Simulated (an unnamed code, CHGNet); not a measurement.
## Ladder of methods for the elastic constant C44 of zinc-blende AlSb

Reference value: 40.8 GPa (measured, temperature not stated, not corrected to a static lattice; as tabulated in Oses et al. (2018), arXiv:1811.08464).

```
level (code)                   value (GPa)  cell (Å³/atom)
-----------------------------  -----------  --------------
CHGNet-r²SCAN (CHGNet)                18.7           29.45
LDA (unnamed code)                    (withheld)           28.47
PBE (unnamed code)                          36.6           30.15
PBEsol (unnamed code)                       37.0           29.18
PBEsol+SOC (unnamed code)                   36.8           29.18
PBE-D3(BJ) (unnamed code)             (withheld)           29.06
r²SCAN (unnamed code)                       41.2           29.46
B3LYP (VWN-RPA form) (unnamed code)         41.7           30.36
HSE06 (unnamed code)                        41.4           29.35
LC-ωPBE (unnamed code)                      48.2           28.18
r²SCAN0 (unnamed code)                (withheld)           28.98
Hartree–Fock (unnamed code)           (withheld)           30.44
```

Question: Fill in the missing entries.

Answer: 
- LDA (unnamed code), value (GPa): 38.7
- PBE-D3(BJ) (unnamed code), value (GPa): 37.9
- r²SCAN0 (unnamed code), value (GPa): 44.2
- Hartree–Fock (unnamed code), value (GPa): 51.8

Differences against the reference: CHGNet-r²SCAN -54 %, LDA -5.1 %, PBE -10.3 %, PBEsol -9.3 %, PBEsol+SOC -9.8 %, PBE-D3(BJ) -7.1 %, r²SCAN +1.0 %, B3LYP (VWN-RPA form) +2.2 %, HSE06 +1.5 %, LC-ωPBE +18.1 %, r²SCAN0 +8.3 %, Hartree–Fock +27 %.

The reference's temperature isn't stated, so close values are not ranked against it. Off by more than 25 % (a bound picked here): CHGNet-r²SCAN (-54 %), Hartree–Fock (+27 %).

The measured value isn't corrected to a static lattice, so vibrations enter the comparison. A static lattice is as a rule stiffer than a warm one, by over a tenth in soft solids.  PBE-D3(BJ): the dispersion coefficients are held fixed in the derivatives. Each level is taken at its own relaxed cell. Cutoffs and k meshes differ between the levels. The unnamed code's density-functional and Hartree–Fock values are scalar-relativistic unless marked +SOC, with PAW data made under PBE.

Machine-learned potentials (CHGNet-r²SCAN) are trained on DFT data, which may include these solids.

Differences are worked out from the printed values.
